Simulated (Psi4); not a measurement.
# CAM-B3LYP/def2-SVPD run of CClF3 (SMILES FC(F)(F)Cl)

What is the vertical ionisation energy of CClF3 at CAM-B3LYP/def2-SVPD? The job is set up through a Python script.

The results are computed with Psi4 1.11.

1 further run of the same task is left out (set aside as unsound or not needed).

**Measured values to compare with.**

From NIST CCCBDB, for the gas: dipole moment 0.5 D.

The runs below are set against these values where they give the same quantity.

## (1) The system as given

The species is CClF3 (5 atoms), meant as a singlet with charge 0. SMILES: `FC(F)(F)Cl`. The coordinates come from a PBE0-D4/def2-TZVP relaxation.

Bond lengths: F1–C2 1.322 Å, C2–F3 1.322 Å, C2–F4 1.322 Å, C2–Cl5 1.756 Å. Angles: F1–C2–F3 108.7°, F1–C2–F4 108.7°, F1–C2–Cl5 110.2°, F3–C2–F4 108.7°, F3–C2–Cl5 110.2°, F4–C2–Cl5 110.2°.

## (2) Energy and forces at CAM-B3LYP/def2-SVPD

The input, run.py:

```python
import psi4

psi4.set_memory('1600 MB')
psi4.set_num_threads(1)
psi4.core.set_output_file('cclf3.out', False)

molecule = psi4.geometry("""
0 1
F      0.40383447     0.03609377     2.50596581
C     -0.00415740    -0.15590241     0.04932185
F     -2.36140177    -0.89686402    -0.31577324
F      1.53389070    -1.88783640    -0.88533669
Cl     0.52213133     2.76523624    -1.43241240
units bohr
symmetry c1
no_reorient
no_com
""")

psi4.set_options({
    'basis': 'def2-SVPD',
    'reference': 'rks',
    'puream': True,
    'e_convergence': 1e-09,
    'd_convergence': 1e-08,
    'scf_type': 'pk',
    'dft_radial_points': 99,
    'dft_spherical_points': 590,
})

energy_value, wavefunction = psi4.gradient('cam-b3lyp', return_wfn=True)
psi4.oeprop(wavefunction, 'QUADRUPOLE', 'WIBERG_LOWDIN_INDICES', 'MULLIKEN_CHARGES', title='CAM-B3LYP')
print('gradient / Eh bohr^-1')
print(energy_value.np.round(6))
print(f'energy = {wavefunction.energy():.10f} Eh')
for k, v in sorted(psi4.core.scalar_variables().items()):
    print(f'{k:45s} {v:18.10f}')
```

On the command line:

```bash
$ python run.py
```

cclf3.out, cut to the lines that bear on the results:

```text
[...]
  Running in c1 symmetry.
[...]
  Nuclear repulsion =  251.228625154447599
[...]
  Multiplicity = 1
[...]
  Nalpha       = 25
  Nbeta        = 25
[...]
    Number of basis functions: 116
[...]
   @RKS iter   1:  -797.27668644328821    7.27587e-02   4.99915e-03 ADIIS/DIIS
[...]
   @RKS iter  11:  -797.39224879578251   -1.25056e-12   4.89830e-09 DIIS
[...]
    Orbital Energies [Eh]
    ---------------------
    Doubly Occupied:
       1A   -101.635044     2A    -24.846472     3A    -24.846464
       4A    -24.846449     5A    -10.593456     6A     -9.587099
       7A     -7.357980     8A     -7.346900     9A     -7.346900
      10A     -1.440995    11A     -1.340946    12A     -1.340925
      13A     -0.991519    14A     -0.801705    15A     -0.721389
      16A     -0.721382    17A     -0.685923    18A     -0.590175
      19A     -0.590174    20A     -0.553600    21A     -0.553592
      22A     -0.525840    23A     -0.506606    24A     -0.427824
      25A     -0.427822
[...]
  @RKS Final Energy:  -797.39224879578251
   => Energetics <=
    Nuclear Repulsion Energy =            251.2286251544475988
    One-Electron Energy =               -1602.2231361972967534
    Two-Electron Energy =                 602.5481259650637185
    DFT Exchange-Correlation Energy =     -48.9458637179971561
    Empirical Dispersion Energy =           0.0000000000000000
    VV10 Nonlocal Energy =                  0.0000000000000000
    Total Energy =                       -797.3922487957825069
[...]
  -Total Gradient:
     Atom            X                  Y                   Z
    ------   -----------------  -----------------  -----------------
       1       -0.000368894628    -0.000014233495    -0.002509807835
       2        0.000087263392     0.000356605982    -0.000157227972
       3        0.002328076938     0.000902892079     0.000267377854
       4       -0.001468790732     0.001859649229     0.000808385108
       5       -0.000567264404    -0.003105495179     0.001577145715
[...]
 Multipole Moments:
 ------------------------------------------------------------------------------------
     Multipole            Electronic (a.u.)      Nuclear  (a.u.)        Total (a.u.)
 ------------------------------------------------------------------------------------
 L = 1.  Multiply by 2.5417464519 to convert [e a0] to [Debye]
 Dipole X            :         -5.0109077            5.0381988            0.0272911
 Dipole Y            :        -21.1850996           21.3361418            0.1510422
 Dipole Z            :         12.2348363          -12.3113768           -0.0765405
 Magnitude           :                                                    0.1715138
 L = 2.  Multiply by 1.3450342976 to convert [e a0^2] to [Debye ang]
 Quadrupole XX       :       -102.7553030           77.4637543          -25.2915487
 Quadrupole XY       :        -17.4588286           17.6790464            0.2202178
[...]
  Mulliken Charges: (a.u.)
   Center  Symbol    Alpha    Beta     Spin     Total
       1     F     4.66490  4.66490  0.00000 -0.32980
       2     C     2.34347  2.34347  0.00000  1.31306
       3     F     4.66492  4.66492  0.00000 -0.32985
       4     F     4.66492  4.66492  0.00000 -0.32983
       5    CL     8.66179  8.66179  0.00000 -0.32359
   Total alpha = 25.00000, Total beta = 25.00000, Total charge = -0.00000
  Wiberg Bond Indices using Orthogonal Lowdin Orbitals:
[...]
```

Standard output:

```text
gradient / Eh bohr^-1
[[-3.690e-04 -1.400e-05 -2.510e-03]
 [ 8.700e-05  3.570e-04 -1.570e-04]
 [ 2.328e-03  9.030e-04  2.670e-04]
 [-1.469e-03  1.860e-03  8.080e-04]
 [-5.670e-04 -3.105e-03  1.577e-03]]
energy = -797.3922487958 Eh
CURRENT ENERGY                                   -797.3922487958
CURRENT REFERENCE ENERGY                         -797.3922487958
DD SOLVATION ENERGY                                 0.0000000000
DFT FUNCTIONAL TOTAL ENERGY                      -797.3922487958
DFT TOTAL ENERGY                                 -797.3922487958
DFT VV10 ENERGY                                     0.0000000000
DFT XC ENERGY                                     -48.9458637180
GRID ELECTRONS ALPHA                               24.9999999042
GRID ELECTRONS BETA                                24.9999999042
GRID ELECTRONS TOTAL                               49.9999998084
NUCLEAR REPULSION ENERGY                          251.2286251544
ONE-ELECTRON ENERGY                             -1602.2231361973
PCM POLARIZATION ENERGY                             0.0000000000
PE ENERGY                                           0.0000000000
SCF ITERATION ENERGY                             -797.3922487958
SCF ITERATIONS                                     11.0000000000
SCF TOTAL ENERGY                                 -797.3922487958
TWO-ELECTRON ENERGY                               602.5481259651
XC GRID RADIAL POINTS                              99.0000000000
XC GRID SPHERICAL POINTS                          590.0000000000
XC GRID TOTAL POINTS                           282437.0000000000
```

It took 42 s on 1 thread of AMD EPYC 7R43 (Zen 3), shared host; peak memory 0.83 GiB.

## (3) The doublet cation at the same level

The input, cclf3.xyz:

```xyz
5
CClF3
F      0.213700     0.019100     1.326100
C     -0.002200    -0.082500     0.026100
F     -1.249600    -0.474600    -0.167100
F      0.811700    -0.999000    -0.468500
Cl     0.276300     1.463300    -0.758000
```

The input, calc.py:

```python
import psi4

psi4.set_memory('1600 MB')
psi4.set_num_threads(1)
psi4.set_output_file('cclf3.out', False)

with open('cclf3.xyz') as f:
    atoms = ''.join(f.readlines()[2:])
mol = psi4.geometry('1 2\n' + atoms + 'symmetry c1')

options = {'reference': 'uks', 'puream': True, 'e_convergence': 1e-09, 'd_convergence': 1e-08, 'scf_type': 'pk', 'dft_radial_points': 99, 'dft_spherical_points': 590, 'maxiter': 100}
psi4.set_options(options)

e_tot, wfn = psi4.gradient('cam-b3lyp/def2-SVPD', molecule=mol, return_wfn=True)
print('gradient / Eh bohr^-1')
print(e_tot.np.round(6))
print(f'energy = {wfn.energy():.10f} Eh')
```

On the command line:

```bash
$ python calc.py
```

cclf3.out, cut to the lines that bear on the results:

```text
[...]
  Running in c1 symmetry.
[...]
  Nuclear repulsion =  251.228625177234051
[...]
  Multiplicity = 2
[...]
  Nalpha       = 25
  Nbeta        = 24
[...]
    Number of basis functions: 116
[...]
   @UKS iter   1:  -796.76214506461201    5.87300e-01   5.29944e-03 ADIIS/DIIS
[...]
   @UKS iter  16:  -796.90893307943702   -1.12550e-11   6.48783e-09 DIIS
[...]
   @S^2 Observed:                7.531523128E-01
[...]
  @UKS Final Energy:  -796.90893307943702
   => Energetics <=
    Nuclear Repulsion Energy =            251.2286251772340506
    One-Electron Energy =               -1587.9187620346676795
    Two-Electron Energy =                 588.4801239995734932
    DFT Exchange-Correlation Energy =     -48.6989202215769623
    Empirical Dispersion Energy =           0.0000000000000000
    VV10 Nonlocal Energy =                  0.0000000000000000
    Total Energy =                       -796.9089330794370198
[...]
 Multipole Moments:
 ------------------------------------------------------------------------------------
     Multipole            Electronic (a.u.)      Nuclear  (a.u.)        Total (a.u.)
 ------------------------------------------------------------------------------------
 L = 1.  Multiply by 2.5417464519 to convert [e a0] to [Debye]
 Dipole X            :          0.0837936            0.1522480            0.2360416
 Dipole Y            :          0.6680855            0.8448433            1.5129288
 Dipole Z            :         -0.3308257           -0.4285312           -0.7593569
 Magnitude           :                                                    1.7091788
[...]
  -Total Gradient:
     Atom            X                  Y                   Z
    ------   -----------------  -----------------  -----------------
       1       -0.001898504339    -0.017109432970     0.021760051127
       2        0.009348249255     0.100224522311    -0.048819124460
       3       -0.013296305834    -0.025186235235     0.010229548603
       4        0.006495131801    -0.025231256444     0.001395785330
       5       -0.000638228042    -0.032697755046     0.015419794085
[...]
```

Standard output:

```text
gradient / Eh bohr^-1
[[-0.001899 -0.017109  0.02176 ]
 [ 0.009348  0.100225 -0.048819]
 [-0.013296 -0.025186  0.01023 ]
 [ 0.006495 -0.025231  0.001396]
 [-0.000638 -0.032698  0.01542 ]]
energy = -796.9089330794 Eh
```

Wall time 69 s (1 thread of AMD EPYC 7R43 (Zen 3), shared host); peak memory 0.84 GiB.

## (4) What came out

At CAM-B3LYP/def2-SVPD:

```
                                          quantity          value
                       singlet CClF3: total energy  -797.39225 Eh
                      singlet CClF3: dipole moment         0.44 D
                        singlet CClF3: HOMO energy      -11.64 eV
                        singlet CClF3: LUMO energy        0.76 eV
                      singlet CClF3: HOMO–LUMO gap       12.41 eV
           singlet CClF3: largest force on an atom     0.181 eV/Å
                      doublet cation: total energy  -796.90893 Eh
doublet cation: HOMO energy (highest over α and β)      -20.16 eV
 doublet cation: LUMO energy (lowest over α and β)      -14.66 eV
                              doublet cation: ⟨S²⟩          0.753
          doublet cation: largest force on an atom     5.753 eV/Å
vertical ionisation energy (to the doublet cation)      13.152 eV
```

The vertical ionisation energy comes to 13.15 eV (303 kcal/mol). −ε(HOMO) before ionisation, 11.64 eV, is 1.51 eV below this ionisation energy. Mulliken charges (singlet CClF3) run from -0.33 on F3 to +1.31 on C2; in a basis this large or diffuse they mean little. At CAM-B3LYP/def2-SVPD: The measured dipole moment is 0.50 D (NIST CCCBDB); the computed value is 0.06 D (13 %) too low.
